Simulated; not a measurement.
Property card for GaNi

GaNi:
```
CELL_PARAMETERS angstrom
      2.87780     0.00000     0.00000
      0.00000     2.87780     0.00000
      0.00000     0.00000     2.87780
ATOMIC_POSITIONS crystal
  Ni 0.50000 0.50000 0.50000
  Ga 0.00000 0.00000 0.00000
```

Space group Pm-3m (No. 221), CsCl type; conventional cell a = 2.8778 Å, b = 2.8778 Å, c = 2.8778 Å, α = 90.00°, β = 90.00°, γ = 90.00°.

Method: r²SCAN (plane waves, PAW). The cell and atoms are relaxed at this level. Other levels are named where they apply.

Cell and energy:

Volume per atom: 11.92 Å³
Density: 8.95 g/cm³
Formation energy from the elements (no fitted shifts): -362 meV/atom

Electronic structure:

Electronic character: metallic (no gap)
Density of states at the Fermi level: 0.41 states/eV per atom (mean over ±0.08 eV)
Gap with spin–orbit coupling: none (metallic)

Magnetism:

* **Magnetic order**: non-magnetic (starting moments vanished)

Mechanics:

Bulk modulus (Birch–Murnaghan fit): 176 GPa
Pressure derivative B′: 4.8

Charges:

Bader charges: Ni -0.34, Ga +0.34 e

Measured values beside these (the calculation is for a static lattice, so differences also hold thermal and zero-point effects unless the basis says static lattice):

| quantity | measured | r²SCAN | basis and source |
|---|---|---|---|
| ΔH_f (eV/atom) | -0.47 | -0.36 | room temperature; 298 K; as given in Amanda Wang, Ryan Kingsbury, Matthew McDermott et al., Scientific Reports (2021), doi:10.1038/s41598-021-94550-5 |

The workflow started from an entry of the Crystallography Open Database (COD). Its standing as an ambient phase is unchecked. Symmetry was held in the r²SCAN relaxation; whether a distortion lowers the energy is not shown. The workflow began spin-polarised and lost its moments. The references are the lowest solids computed at this level, not always the standard phases. Scalar-relativistic: spin–orbit coupling is off unless named, which matters more the heavier the elements.

Potentials: the later of the program's two PAW sets.
